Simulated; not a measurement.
# BH₂O (doublet): B97M-V, PBE0 over a scan of the distance O2–H4, cc-pVDZ, part 2 of 3

Gaussian basis; cc-pVDZ, all electrons in the functionals.

### 10 B97M-V, 2.097 Å

File in.yaml:

```yaml
crystal:
  periodic: [false, false, false]
  atoms:
    - {symbol: B, position_ang: [0.000000, -0.208986, 0.768185]}
    - {symbol: O, position_ang: [0.000000, 0.190174, -0.503703]}
    - {symbol: H, position_ang: [0.000000, 0.588415, 1.665832]}
    - {symbol: H, position_ang: [0.000000, -1.365561, -1.909797]}
basis:
  gaussian: {orbitals: cc-pVDZ}
magnetization: {spin_polarized: true, initial_magnetization: 1}
hamiltonian: {xc: {name: B97M-V}}
```

Launch:

```sh
$ dft run in.yaml --threads 1 --pin off --events-out ev --progress --plain --max-ram 2393MiB
```

Log, cut to the lines that bear on the results:

```text
Functional definition: B97M-V
  name "B97M-V"
  cite "Mardirossian & Head-Gordon, J. Chem. Phys. 142, 074111 (2015) doi:10.1063/1.4907719"
  cite "Becke, J. Chem. Phys. 107, 8554 (1997) doi:10.1063/1.475007"
  cite "Vydrov & Van Voorhis, J. Chem. Phys. 133, 244103 (2010) doi:10.1063/1.3521275"
  # Of w^i u^j: cxij and so on, Table III.
[...]
  gx(w, u) = cx00 + cx01*u + cx02*u^2 + (cx10 + cx11*u)*w
[...]
  gos(w, u) = cos00 + cos01*u + cos03*u^3 + cos10*w + cos32*w^3*u^2
[...]
      + integral(e_c_pw_mod_opposite_spin*gos(b97_w_opposite, b97_u_opposite)) + vv10(b, c)
405 factors; their error is unknown
[...]
mean field -2751.95322298 eV, -101.1324156038 hartree, gradient 1.7e-5 eV, S^2 0.762452; 2 other end points of the search recorded, 0 dependent functions left out
reference -2751.95326579 eV, -101.1324171770 hartree; 8, 7 occupied and 30, 31 virtual orbitals, 405 factors
Total energy: -2751.95326579 eV, -101.1324171770 hartree
```

Wall time 3.9 s (1 thread of Arm Neoverse V1, shared host).

From the report: ⟨S²⟩ of the determinant 0.762 (pure doublet: 0.75).

From 0.961 Å: +2.369 eV.

### 11 B97M-V, 2.617 Å

File in.yaml:

```yaml
crystal:
  periodic: [false, false, false]
  atoms:
    - {symbol: B, position_ang: [0.000000, -0.195497, 0.780377]}
    - {symbol: O, position_ang: [0.000000, 0.203663, -0.491511]}
    - {symbol: H, position_ang: [0.000000, 0.601904, 1.678024]}
    - {symbol: H, position_ang: [0.000000, -1.737852, -2.246278]}
basis:
  gaussian: {orbitals: cc-pVDZ}
magnetization: {spin_polarized: true, initial_magnetization: 1}
hamiltonian: {xc: {name: B97M-V}}
```

Launched as before.

Log, cut to the lines that bear on the results:

```text
Functional definition: B97M-V
  name "B97M-V"
  cite "Mardirossian & Head-Gordon, J. Chem. Phys. 142, 074111 (2015) doi:10.1063/1.4907719"
  cite "Becke, J. Chem. Phys. 107, 8554 (1997) doi:10.1063/1.475007"
  cite "Vydrov & Van Voorhis, J. Chem. Phys. 133, 244103 (2010) doi:10.1063/1.3521275"
  # Of w^i u^j: cxij and so on, Table III.
[...]
  gx(w, u) = cx00 + cx01*u + cx02*u^2 + (cx10 + cx11*u)*w
[...]
  gos(w, u) = cos00 + cos01*u + cos03*u^3 + cos10*w + cos32*w^3*u^2
[...]
      + integral(e_c_pw_mod_opposite_spin*gos(b97_w_opposite, b97_u_opposite)) + vv10(b, c)
405 factors; their error is unknown
[...]
mean field -2752.05051240 eV, -101.1359909239 hartree, gradient 2.5e-5 eV, S^2 0.750353; 2 other end points of the search recorded, 0 dependent functions left out
reference -2752.05055734 eV, -101.1359925753 hartree; 8, 7 occupied and 30, 31 virtual orbitals, 405 factors
Total energy: -2752.05055734 eV, -101.1359925753 hartree
```

Wall time 3.6 s (1 thread of Arm Neoverse V1, shared host).

From the report: ⟨S²⟩ of the determinant 0.750 (pure doublet: 0.75).

From 0.961 Å: +2.272 eV.

### 12 B97M-V, 3.234 Å

File in.yaml:

```yaml
crystal:
  periodic: [false, false, false]
  atoms:
    - {symbol: B, position_ang: [0.000000, -0.179492, 0.794843]}
    - {symbol: O, position_ang: [0.000000, 0.219668, -0.477045]}
    - {symbol: H, position_ang: [0.000000, 0.617909, 1.692490]}
    - {symbol: H, position_ang: [0.000000, -2.179590, -2.645527]}
basis:
  gaussian: {orbitals: cc-pVDZ}
magnetization: {spin_polarized: true, initial_magnetization: 1}
hamiltonian: {xc: {name: B97M-V}}
```

The command is unchanged.

Log, cut to the lines that bear on the results:

```text
Functional definition: B97M-V
  name "B97M-V"
  cite "Mardirossian & Head-Gordon, J. Chem. Phys. 142, 074111 (2015) doi:10.1063/1.4907719"
  cite "Becke, J. Chem. Phys. 107, 8554 (1997) doi:10.1063/1.475007"
  cite "Vydrov & Van Voorhis, J. Chem. Phys. 133, 244103 (2010) doi:10.1063/1.3521275"
  # Of w^i u^j: cxij and so on, Table III.
[...]
  gx(w, u) = cx00 + cx01*u + cx02*u^2 + (cx10 + cx11*u)*w
[...]
  gos(w, u) = cos00 + cos01*u + cos03*u^3 + cos10*w + cos32*w^3*u^2
[...]
      + integral(e_c_pw_mod_opposite_spin*gos(b97_w_opposite, b97_u_opposite)) + vv10(b, c)
405 factors; their error is unknown
[...]
mean field -2752.08038221 eV, -101.1370886190 hartree, gradient 2.4e-5 eV, S^2 0.750012; 2 other end points of the search recorded, 0 dependent functions left out
reference -2752.08042944 eV, -101.1370903549 hartree; 8, 7 occupied and 30, 31 virtual orbitals, 405 factors
Total energy: -2752.08042944 eV, -101.1370903549 hartree
```

It took 8.5 s on 1 thread of Arm Neoverse V1, shared host.

From the report: ⟨S²⟩ of the determinant 0.750 (pure doublet: 0.75).

From 0.961 Å: +2.242 eV.

### 13 PBE0, 0.771 Å

File in.yaml:

```yaml
crystal:
  periodic: [false, false, false]
  atoms:
    - {symbol: B, position_ang: [0.000000, -0.243384, 0.737096]}
    - {symbol: O, position_ang: [0.000000, 0.155776, -0.534792]}
    - {symbol: H, position_ang: [0.000000, 0.554017, 1.634743]}
    - {symbol: H, position_ang: [0.000000, -0.416218, -1.051768]}
basis:
  gaussian: {orbitals: cc-pVDZ}
magnetization: {spin_polarized: true, initial_magnetization: 1}
hamiltonian: {xc: {name: PBE0}}
output: {forces: true, orbitals: {seedname: orbitals}}
```

Same command.

Log:

```text
Functional definition: PBE0
  name "PBE0"
  cite "Adamo & Barone, J. Chem. Phys. 110, 6158 (1999) doi:10.1063/1.478522"
  cite "Perdew, Burke & Ernzerhof, Phys. Rev. Lett. 77, 3865 (1996) doi:10.1103/PhysRevLett.77.3865"
  parent pbe
  parameter a = 0.25
  parameter kappa = 0.804
  parameter beta = 0.06672455060314922
  exchange = (1 - a)*pbe_x(kappa = kappa, mu = beta*pi^2/3) + a*exact_x
  correlation = pbe_c(beta = beta)
344 factors; integrals over basis functions are off by at most 1.0e-3 eV
mean field evaluation 1: about -2746.7498 eV, gradient 3.1e1 eV
mean field evaluation 2: about -2741.2713 eV, gradient 4.9e1 eV
mean field evaluation 4: about -2750.0007 eV, gradient 7.7e-1 eV
mean field evaluation 8: about -2750.0041 eV, gradient 9.6e-3 eV
mean field -2750.00412204 eV, -101.0607874653 hartree, gradient 2.4e-5 eV, S^2 0.751952; 0 other end points of the search recorded, 0 dependent functions left out
the calculation of the forces begins
reference -2750.00414143 eV, -101.0607881778 hartree; 8, 7 occupied and 30, 31 virtual orbitals, 344 factors
Total energy: -2750.00414143 eV, -101.0607881778 hartree
Atom 0 at     0.000000    -0.243384     0.737096 Å, force    -0.000000    -0.089355     0.087019 eV/Å
Atom 1 at     0.000000     0.155776    -0.534792 Å, force    -0.000000    15.268826    13.834148 eV/Å
Atom 2 at     0.000000     0.554017     1.634743 Å, force     0.000000     0.147339     0.207692 eV/Å
Atom 3 at     0.000000    -0.416218    -1.051768 Å, force     0.000000   -15.326810   -14.128859 eV/Å
Dipole moment:    -0.000000    -0.108712    -0.235430 e Å
```

Wall time 0.78 s (1 thread of Arm Neoverse V1, shared host).

From the report: ⟨S²⟩ of the determinant 0.752 (pure doublet: 0.75).

### 14 PBE0, 0.846 Å

File in.yaml:

```yaml
crystal:
  periodic: [false, false, false]
  atoms:
    - {symbol: B, position_ang: [0.000000, -0.241438, 0.738854]}
    - {symbol: O, position_ang: [0.000000, 0.157722, -0.533034]}
    - {symbol: H, position_ang: [0.000000, 0.555963, 1.636501]}
    - {symbol: H, position_ang: [0.000000, -0.469914, -1.100299]}
basis:
  gaussian: {orbitals: cc-pVDZ}
magnetization: {spin_polarized: true, initial_magnetization: 1}
hamiltonian: {xc: {name: PBE0}}
output: {forces: true, orbitals: {seedname: orbitals}}
```

Launched as before.

Log:

```text
Functional definition: PBE0
  name "PBE0"
  cite "Adamo & Barone, J. Chem. Phys. 110, 6158 (1999) doi:10.1063/1.478522"
  cite "Perdew, Burke & Ernzerhof, Phys. Rev. Lett. 77, 3865 (1996) doi:10.1103/PhysRevLett.77.3865"
  parent pbe
  parameter a = 0.25
  parameter kappa = 0.804
  parameter beta = 0.06672455060314922
  exchange = (1 - a)*pbe_x(kappa = kappa, mu = beta*pi^2/3) + a*exact_x
  correlation = pbe_c(beta = beta)
344 factors; integrals over basis functions are off by at most 1.2e-3 eV
mean field evaluation 1: about -2748.2299 eV, gradient 2.9e1 eV
mean field evaluation 2: about -2743.5718 eV, gradient 4.6e1 eV
mean field evaluation 4: about -2751.1050 eV, gradient 7.1e-1 eV
mean field evaluation 8: about -2751.1082 eV, gradient 9.8e-3 eV
mean field evaluation 16: about -2751.1082 eV, gradient 2.3e-5 eV
mean field -2751.10824219 eV, -101.1013631323 hartree, gradient 2.3e-5 eV, S^2 0.751974; 0 other end points of the search recorded, 0 dependent functions left out
the calculation of the forces begins
reference -2751.10826175 eV, -101.1013638511 hartree; 8, 7 occupied and 30, 31 virtual orbitals, 344 factors
Total energy: -2751.10826175 eV, -101.1013638511 hartree
Atom 0 at     0.000000    -0.241438     0.738854 Å, force    -0.000000    -0.207710     0.073209 eV/Å
Atom 1 at     0.000000     0.157722    -0.533034 Å, force    -0.000000     7.047562     6.179867 eV/Å
Atom 2 at     0.000000     0.555963     1.636501 Å, force     0.000000     0.177120     0.199956 eV/Å
Atom 3 at     0.000000    -0.469914    -1.100299 Å, force     0.000000    -7.016971    -6.453032 eV/Å
Dipole moment:    -0.000000    -0.122373    -0.259926 e Å
```

Wall time 0.85 s (1 thread of Arm Neoverse V1, shared host).

From the report: ⟨S²⟩ of the determinant 0.752 (pure doublet: 0.75).

### 15 PBE0, 0.961 Å

File in.yaml:

```yaml
crystal:
  periodic: [false, false, false]
  atoms:
    - {symbol: B, position_ang: [0.000000, -0.238444, 0.741561]}
    - {symbol: O, position_ang: [0.000000, 0.160716, -0.530327]}
    - {symbol: H, position_ang: [0.000000, 0.558957, 1.639208]}
    - {symbol: H, position_ang: [0.000000, -0.552553, -1.174989]}
basis:
  gaussian: {orbitals: cc-pVDZ}
magnetization: {spin_polarized: true, initial_magnetization: 1}
hamiltonian: {xc: {name: PBE0}}
output: {forces: true, orbitals: {seedname: orbitals}}
```

The command is unchanged.

Log:

```text
Functional definition: PBE0
  name "PBE0"
  cite "Adamo & Barone, J. Chem. Phys. 110, 6158 (1999) doi:10.1063/1.478522"
  cite "Perdew, Burke & Ernzerhof, Phys. Rev. Lett. 77, 3865 (1996) doi:10.1103/PhysRevLett.77.3865"
  parent pbe
  parameter a = 0.25
  parameter kappa = 0.804
  parameter beta = 0.06672455060314922
  exchange = (1 - a)*pbe_x(kappa = kappa, mu = beta*pi^2/3) + a*exact_x
  correlation = pbe_c(beta = beta)
346 factors; integrals over basis functions are off by at most 1.4e-3 eV
mean field evaluation 1: about -2748.9933 eV, gradient 2.7e1 eV
mean field evaluation 2: about -2744.8065 eV, gradient 4.4e1 eV
mean field evaluation 4: about -2751.5967 eV, gradient 6.8e-1 eV
mean field evaluation 8: about -2751.5996 eV, gradient 1.1e-2 eV
mean field evaluation 16: about -2751.5996 eV, gradient 2.6e-5 eV
mean field -2751.59959105 eV, -101.1194198700 hartree, gradient 2.6e-5 eV, S^2 0.752002; 0 other end points of the search recorded, 0 dependent functions left out
the calculation of the forces begins
reference -2751.59961057 eV, -101.1194205873 hartree; 8, 7 occupied and 30, 31 virtual orbitals, 346 factors
Total energy: -2751.59961057 eV, -101.1194205873 hartree
Atom 0 at     0.000000    -0.238444     0.741561 Å, force     0.000000    -0.383938     0.025643 eV/Å
Atom 1 at     0.000000     0.160716    -0.530327 Å, force    -0.000000     0.345731    -0.136307 eV/Å
Atom 2 at     0.000000     0.558957     1.639208 Å, force    -0.000000     0.222887     0.183045 eV/Å
Atom 3 at     0.000000    -0.552553    -1.174989 Å, force     0.000000    -0.184680    -0.072381 eV/Å
Dipole moment:    -0.000000    -0.145204    -0.293477 e Å
```

Wall time 0.84 s (1 thread of Arm Neoverse V1, shared host).

From the report: ⟨S²⟩ of the determinant 0.752 (pure doublet: 0.75).

### 16 PBE0, 1.038 Å

File in.yaml:

```yaml
crystal:
  periodic: [false, false, false]
  atoms:
    - {symbol: B, position_ang: [0.000000, -0.236458, 0.743356]}
    - {symbol: O, position_ang: [0.000000, 0.162702, -0.528532]}
    - {symbol: H, position_ang: [0.000000, 0.560943, 1.641003]}
    - {symbol: H, position_ang: [0.000000, -0.607375, -1.224538]}
basis:
  gaussian: {orbitals: cc-pVDZ}
magnetization: {spin_polarized: true, initial_magnetization: 1}
hamiltonian: {xc: {name: PBE0}}
output: {forces: true, orbitals: {seedname: orbitals}}
```

Launched as before.

Log:

```text
Functional definition: PBE0
  name "PBE0"
  cite "Adamo & Barone, J. Chem. Phys. 110, 6158 (1999) doi:10.1063/1.478522"
  cite "Perdew, Burke & Ernzerhof, Phys. Rev. Lett. 77, 3865 (1996) doi:10.1103/PhysRevLett.77.3865"
  parent pbe
  parameter a = 0.25
  parameter kappa = 0.804
  parameter beta = 0.06672455060314922
  exchange = (1 - a)*pbe_x(kappa = kappa, mu = beta*pi^2/3) + a*exact_x
  correlation = pbe_c(beta = beta)
346 factors; integrals over basis functions are off by at most 1.6e-3 eV
mean field evaluation 1: about -2748.9033 eV, gradient 2.7e1 eV
mean field evaluation 2: about -2744.6090 eV, gradient 4.4e1 eV
mean field evaluation 4: about -2751.4795 eV, gradient 7.0e-1 eV
mean field evaluation 8: about -2751.4828 eV, gradient 1.3e-2 eV
mean field evaluation 16: about -2751.4828 eV, gradient 3.6e-5 eV
mean field -2751.48281937 eV, -101.1151285898 hartree, gradient 3.6e-5 eV, S^2 0.752019; 0 other end points of the search recorded, 0 dependent functions left out
the calculation of the forces begins
reference -2751.48283915 eV, -101.1151293168 hartree; 8, 7 occupied and 30, 31 virtual orbitals, 346 factors
Total energy: -2751.48283915 eV, -101.1151293168 hartree
Atom 0 at     0.000000    -0.236458     0.743356 Å, force     0.000000    -0.485773    -0.025297 eV/Å
Atom 1 at     0.000000     0.162702    -0.528532 Å, force     0.000000    -1.854058    -2.224991 eV/Å
Atom 2 at     0.000000     0.560943     1.641003 Å, force    -0.000000     0.251368     0.168376 eV/Å
Atom 3 at     0.000000    -0.607375    -1.224538 Å, force    -0.000000     2.088463     2.081912 eV/Å
Dipole moment:     0.000000    -0.160687    -0.311160 e Å
```

It took 0.85 s on 1 thread of Arm Neoverse V1, shared host.

From the report: ⟨S²⟩ of the determinant 0.752 (pure doublet: 0.75).

From 0.961 Å: +0.117 eV.

### 17 PBE0, 1.179 Å

File in.yaml:

```yaml
crystal:
  periodic: [false, false, false]
  atoms:
    - {symbol: B, position_ang: [0.000000, -0.232800, 0.746662]}
    - {symbol: O, position_ang: [0.000000, 0.166360, -0.525226]}
    - {symbol: H, position_ang: [0.000000, 0.564601, 1.644309]}
    - {symbol: H, position_ang: [0.000000, -0.708323, -1.315777]}
basis:
  gaussian: {orbitals: cc-pVDZ}
magnetization: {spin_polarized: true, initial_magnetization: 1}
hamiltonian: {xc: {name: PBE0}}
output: {orbitals: {seedname: orbitals}}
```

Same command.

Log, cut to the lines that bear on the results:

```text
Functional definition: PBE0
  name "PBE0"
  cite "Adamo & Barone, J. Chem. Phys. 110, 6158 (1999) doi:10.1063/1.478522"
  cite "Perdew, Burke & Ernzerhof, Phys. Rev. Lett. 77, 3865 (1996) doi:10.1103/PhysRevLett.77.3865"
  parent pbe
[...]
347 factors; integrals over basis functions are off by at most 1.2e-3 eV
[...]
mean field -2750.85647003 eV, -101.0921106760 hartree, gradient 3.3e-5 eV, S^2 0.752293; 0 other end points of the search recorded, 0 dependent functions left out
reference -2750.85649107 eV, -101.0921114493 hartree; 8, 7 occupied and 30, 31 virtual orbitals, 347 factors
Total energy: -2750.85649107 eV, -101.0921114493 hartree
```

Run time: 0.72 s. Hardware: 1 thread of Arm Neoverse V1, shared host.

From the report: ⟨S²⟩ of the determinant 0.752 (pure doublet: 0.75).

From 0.961 Å: +0.743 eV.

(Part 2 of 3 ends here.)
